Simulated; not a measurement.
**NH3 (singlet): one geometry, many settings at distance N1–H4 = 0.800 Å**

Aim: run NH3 (singlet) at one geometry under a spread of methods and options, and see what each costs and gives.

The runs use an electronic-structure code, Gaussian basis; the settings change from run to run.

15 further runs of the same task are left out: 2 for a known fault of the program, 10 that didn't finish, 3 set aside as unsound or not needed.

## Step 1: The geometry

The geometry derives from a PBE0/def2-TZVP stationary point (not a proven minimum). One bond is set to the value named and the two fragments are kept rigid.

4 atoms, charge 0, spin multiplicity 1.

Atoms are counted from 1 here; the program's logs count them from 0.

Bond lengths: N1–H2 1.012 Å, N1–H3 1.012 Å, N1–H4 0.800 Å. Angles: H2–N1–H3 107.1°, H2–N1–H4 107.1°, H3–N1–H4 107.1°.

## Step 2: CASCI(8,5)/6-31G

Contents of in.yaml:

```yaml
crystal:
  periodic: [false, false, false]
  atoms:
    - {symbol: N, position_ang: [-0.005380, -0.010256, -0.062033]}
    - {symbol: H, position_ang: [0.932806, 0.002769, 0.318379]}
    - {symbol: H, position_ang: [-0.488328, 0.798024, 0.310150]}
    - {symbol: H, position_ang: [-0.369712, -0.658266, 0.233510]}
basis:
  gaussian: {orbitals: 6-31G}
correlation: {active_space: {window: {electrons: 8, orbitals: 5}, fixed_orbitals: true}}
scf: {lower_state_search: off}
```

Started as:

```sh
$ dft run in.yaml --threads 1 --pin off --events-out ev --progress --plain --max-ram 2393MiB
```

What it wrote:

```text
Functional definition: HF
  name "HF"
  cite "Fock, Z. Phys. 61, 126 (1930) doi:10.1007/BF01340294"
  parent pbe
  exchange = exact_x
  correlation = 0
these checks for a lower state are left out or cut short: stability, starts, cluster_reference, orbital_swaps, neighbouring_geometries, increment
228 factors; integrals over basis functions are off by at most 2.8e-4 eV
mean field evaluation 1: about -1524.8744 eV, gradient 2.9e1 eV
mean field evaluation 2: about -1524.8725 eV, gradient 2.9e1 eV
mean field evaluation 4: about -1526.5918 eV, gradient 1.3e0 eV
mean field evaluation 8: about -1526.5975 eV, gradient 2.6e-5 eV
mean field -1526.59745478 eV, -56.1014216983 hartree, gradient 3.2e-6 eV, S^2 0.000000; 0 other end points of the search recorded, 0 dependent functions left out
reference -1526.59745478 eV, -56.1014216983 hartree; 5, 5 occupied and 10, 10 virtual orbitals, 228 factors
state -1526.64156188 eV, -56.1030426041 hartree
Total energy: -1526.64156188 eV, -56.1030426041 hartree
Checks for a lower state left out: stability, starts, cluster_reference, orbital_swaps, neighbouring_geometries, increment
```

It took 0.06 s on 1 thread of Arm Neoverse V2, shared host.

From the report: 17 determinants; active occupations 2.00, 2.00, 2.00, 2.00, 0.00.

## Step 3: HF/def2-TZVP

in.yaml: that of step 2 with these lines changed.

```diff
@@ -8,4 +8,5 @@
 basis:
-  gaussian: {orbitals: 6-31G}
-correlation: {active_space: {window: {electrons: 8, orbitals: 5}, fixed_orbitals: true}}
-scf: {lower_state_search: off}
+  gaussian: {orbitals: def2-TZVP}
+magnetization: {spin_polarized: true, initial_magnetization: 0}
+hamiltonian: {xc: hf}
+output: {orbitals: {seedname: orbitals}}
```

The command is unchanged.

What it wrote:

```text
Functional definition: HF
  name "HF"
  cite "Fock, Z. Phys. 61, 126 (1930) doi:10.1007/BF01340294"
  parent pbe
  exchange = exact_x
  correlation = 0
314 factors; their error is unknown
mean field evaluation 1: about -1526.0025 eV, gradient 2.4e1 eV
mean field evaluation 2: about -1527.6614 eV, gradient 1.2e1 eV
mean field evaluation 4: about -1528.2097 eV, gradient 1.9e-1 eV
mean field evaluation 8: about -1528.2372 eV, gradient 1.3e-4 eV
mean field -1528.23719151 eV, -56.1616809117 hartree, gradient 1.1e-5 eV, S^2 0.000000; 0 other end points of the search recorded, 0 dependent functions left out
reference -1528.23719151 eV, -56.1616809117 hartree; 5, 5 occupied and 44, 44 virtual orbitals, 314 factors
Total energy: -1528.23719151 eV, -56.1616809117 hartree
```

Wall time 0.09 s (1 thread of Arm Neoverse V2, shared host).

From the report: ⟨S²⟩ of the determinant 0.000 (pure singlet: 0.00).

## Step 4: MRCISD+Q(10,5)/STO-3G

in.yaml: that of step 3 with these lines changed.

```diff
@@ -8,5 +8,3 @@
 basis:
-  gaussian: {orbitals: def2-TZVP}
-magnetization: {spin_polarized: true, initial_magnetization: 0}
-hamiltonian: {xc: hf}
-output: {orbitals: {seedname: orbitals}}
+  gaussian: {orbitals: STO-3G}
+correlation: {method: fic_mrcisd_q, electrons: all, active_space: {window: {electrons: 10, orbitals: 5}}}
```

The command is unchanged.

What it wrote, shortened:

```text
Functional definition: HF
  name "HF"
  cite "Fock, Z. Phys. 61, 126 (1930) doi:10.1007/BF01340294"
  parent pbe
[...]
101 factors; integrals over basis functions are off by at most 6.4e-6 eV
[...]
mean field -1506.67039207 eV, -55.3691156506 hartree, gradient 1.1e-6 eV, S^2 0.000000; 0 other end points of the search recorded, 0 dependent functions left out
reference -1506.67039207 eV, -55.3691156506 hartree; 5, 5 occupied and 3, 3 virtual orbitals, 101 factors
state -1506.67039207 eV, -55.3691156506 hartree
contracted CI cycle   1: correlation 0.00000000 eV, 0.0000000000 hartree, residual 9.69e0 eV
contracted CI cycle   2: correlation -1.46144849 eV, -0.0537072415 hartree, residual 1.88e0 eV
contracted CI cycle   3: correlation -1.50652831 eV, -0.0553638941 hartree, residual 4.66e-1 eV
contracted CI cycle   4: correlation -1.50746609 eV, -0.0553983570 hartree, residual 1.09e-1 eV
contracted CI cycle   5: correlation -1.50754015 eV, -0.0554010786 hartree, residual 2.07e-2 eV
contracted CI cycle   6: correlation -1.50754307 eV, -0.0554011859 hartree, residual 5.99e-3 eV
contracted CI cycle   7: correlation -1.50754327 eV, -0.0554011935 hartree, residual 7.78e-4 eV
state -1506.67039207 eV, -55.3691156506 hartree; corrected -1508.21825658 eV, -55.4259986223 hartree
Total energy: -1508.21825658 eV, -55.4259986223 hartree
```

It took 0.21 s on 1 thread of Arm Neoverse V2, shared host.

From the report: 1 determinant; active occupations 2.00, 2.00, 2.00, 2.00, 2.00.

## Step 5: BCCD(T)/6-31G

in.yaml: that of step 4 with these lines changed.

```diff
@@ -8,3 +8,5 @@
 basis:
-  gaussian: {orbitals: STO-3G}
-correlation: {method: fic_mrcisd_q, electrons: all, active_space: {window: {electrons: 10, orbitals: 5}}}
+  gaussian: {orbitals: 6-31G}
+magnetization: {spin_polarized: false}
+hamiltonian: {xc: {name: B3LYP}}
+correlation: {method: bccd_t, electrons: valence}
```

The command is unchanged.

What it wrote, shortened:

```text
Functional definition: B3LYP
  name "B3LYP"
  cite "Stephens, Devlin, Chabalowski & Frisch, J. Phys. Chem. 98, 11623 (1994) doi:10.1021/j100096a001"
  cite "Becke, Phys. Rev. A 38, 3098 (1988) doi:10.1103/PhysRevA.38.3098"
  cite "Lee, Yang & Parr, Phys. Rev. B 37, 785 (1988) doi:10.1103/PhysRevB.37.785"
  cite "Vosko, Wilk & Nusair, Can. J. Phys. 58, 1200 (1980) doi:10.1139/p80-159"
[...]
228 factors; integrals over basis functions are off by at most 2.8e-4 eV
[...]
mean field -1536.46162071 eV, -56.4639231099 hartree, gradient 7.3e-6 eV, S^2 0.000000; 0 other end points of the search recorded, 0 dependent functions left out
1 core orbitals not correlated: weight in the atoms' cores, before any rotation towards them, 1.000 or more for the frozen orbitals, at most 0.000 for the correlated occupied ones
reference -1526.54250614 eV, -56.0994023728 hartree; 4, 4 occupied and 10, 10 virtual orbitals, 228 factors
second order -3.00102151 eV of doubles, -0.04264361 eV of singles
cycle   1  -3.23106682 eV  change   -1.9e-1 eV  update   3.2e-2
[...]
cycle   7  -3.34179992 eV  change   -4.8e-6 eV  update   9.7e-6
perturbative correction -0.03395417 eV, -0.0012477926 hartree
Total energy: -1529.91826023 eV, -56.2234590475 hartree
```

Wall time 0.33 s (1 thread of Arm Neoverse V2, shared host).

From the report: correlation -3.3758 eV; largest double amplitude 0.05.

## Step 6: CASCI(6,3)/6-31G

in.yaml: that of step 5 with these lines changed.

```diff
@@ -9,4 +9,2 @@
   gaussian: {orbitals: 6-31G}
-magnetization: {spin_polarized: false}
-hamiltonian: {xc: {name: B3LYP}}
-correlation: {method: bccd_t, electrons: valence}
+correlation: {active_space: {window: {electrons: 6, orbitals: 3}, fixed_orbitals: true}}
```

Launched as before.

What it wrote:

```text
Functional definition: HF
  name "HF"
  cite "Fock, Z. Phys. 61, 126 (1930) doi:10.1007/BF01340294"
  parent pbe
  exchange = exact_x
  correlation = 0
228 factors; integrals over basis functions are off by at most 2.8e-4 eV
mean field evaluation 1: about -1524.8744 eV, gradient 2.9e1 eV
mean field evaluation 2: about -1524.8725 eV, gradient 2.9e1 eV
mean field evaluation 4: about -1526.5918 eV, gradient 1.3e0 eV
mean field evaluation 8: about -1526.5975 eV, gradient 2.6e-5 eV
mean field -1526.59745478 eV, -56.1014216983 hartree, gradient 3.2e-6 eV, S^2 0.000000; 0 other end points of the search recorded, 0 dependent functions left out
reference -1526.59745478 eV, -56.1014216983 hartree; 5, 5 occupied and 10, 10 virtual orbitals, 228 factors
state -1526.59745478 eV, -56.1014216983 hartree
Total energy: -1526.59745478 eV, -56.1014216983 hartree
```

It took 0.06 s on 1 thread of Arm Neoverse V2, shared host.

From the report: 1 determinant; active occupations 2.00, 2.00, 2.00. With so small a space the active step adds no correlation: the energy is the mean field's.

## Step 7: CCSD(T) on UHF/cc-pVDZ

in.yaml: that of step 6 with these lines changed.

```diff
@@ -8,3 +8,7 @@
 basis:
-  gaussian: {orbitals: 6-31G}
-correlation: {active_space: {window: {electrons: 6, orbitals: 3}, fixed_orbitals: true}}
+  gaussian: {orbitals: cc-pVDZ}
+magnetization: {spin_polarized: true, initial_magnetization: 0}
+hamiltonian: {pseudopotentials: {relativity: scalar}}
+correlation: {method: ccsd_t, electrons: all}
+scf: {lower_state_search: off}
+output: {forces: true}
```

Same command.

What it wrote, shortened:

```text
Functional definition: HF
  name "HF"
  cite "Fock, Z. Phys. 61, 126 (1930) doi:10.1007/BF01340294"
  parent pbe
[...]
262 factors; integrals over basis functions are off by at most 1.1e-3 eV
[...]
mean field -1528.22630078 eV, -56.1612806845 hartree, gradient 5.0e-6 eV, S^2 0.000000; 0 other end points of the search recorded, 0 dependent functions left out
reference -1528.22630078 eV, -56.1612806845 hartree; 5, 5 occupied and 24, 24 virtual orbitals, 262 factors
second order -5.01410155 eV of doubles, -0.00000000 eV of singles
cycle   1  -5.31712950 eV  change   -3.0e-1 eV  update   3.3e-2
[...]
cycle   8  -5.43686798 eV  change    4.2e-6 eV  update   4.3e-6
perturbative correction -0.09407802 eV, -0.0034573034 hartree
[...]
Total energy: -1533.75724678 eV, -56.3645392010 hartree
Relativity: scalar
Atom 0 at    -0.005380    -0.010256    -0.062033 Å, force     9.337976    16.605516    -7.886582 eV/Å
Atom 1 at     0.932806     0.002769     0.318379 Å, force     0.308671     0.195622     0.118148 eV/Å
Atom 2 at    -0.488328     0.798024     0.310150 Å, force     0.004239     0.365980     0.116385 eV/Å
Atom 3 at    -0.369712    -0.658266     0.233510 Å, force    -9.650886   -17.167118     7.652049 eV/Å
Dipole moment:     0.002253     0.007488     0.334594 e Å
Checks for a lower state left out: starts, cluster_reference, orbital_swaps, neighbouring_geometries, increment
```

Wall time 0.78 s (1 thread of Arm Neoverse V2, shared host).

From the report: ⟨S²⟩ of the determinant 0.000 (pure singlet: 0.00); correlation -5.5309 eV; T1 0.005; largest double amplitude 0.04.

## Step 8: The runs in one table

Where basis and cores are those of an earlier FCI/6-31G run (-1529.9405 eV), and the state is the same kind, the miss against it is given.

| level | correlated | functions | energy (eV) | from FCI (meV) | time |
| --- | --- | --- | --- | --- | --- |
| CASCI(8,5)/6-31G |  | 15 | -1526.6416 | 3298.9 | 0.06 s |
| HF/def2-TZVP |  | 49 | -1528.2372 |  | 0.09 s |
| MRCISD+Q(10,5)/STO-3G | all | 8 | -1508.2183 |  | 0.21 s |
| BCCD(T)/6-31G (on B3LYP orbitals) | valence | 15 | -1529.9183 | 22.2 | 0.33 s |
| CASCI(6,3)/6-31G |  | 15 | -1526.5975 | 3343.0 | 0.06 s |
| CCSD(T) on UHF/cc-pVDZ (relativity set) | all | 29 | -1533.7572 |  | 0.78 s |

## Step 9: Results

```
quantity                                            value
    runs                                                6
quickest                         CASCI(8,5)/6-31G, 0.06 s
 slowest  CCSD(T) on UHF/cc-pVDZ (relativity set), 0.78 s
```

What this shows: Total energies in different bases, with other cores or another treatment of relativity can't be set against each other. CCSD(T) on UHF/cc-pVDZ (relativity set) took 13 times as long as CASCI(8,5)/6-31G; the jobs differ in more than the method. Hartree-Fock, CASSCF and CASCI lack dynamic correlation by design. Cores frozen from Kohn-Sham orbitals shift the total energy.
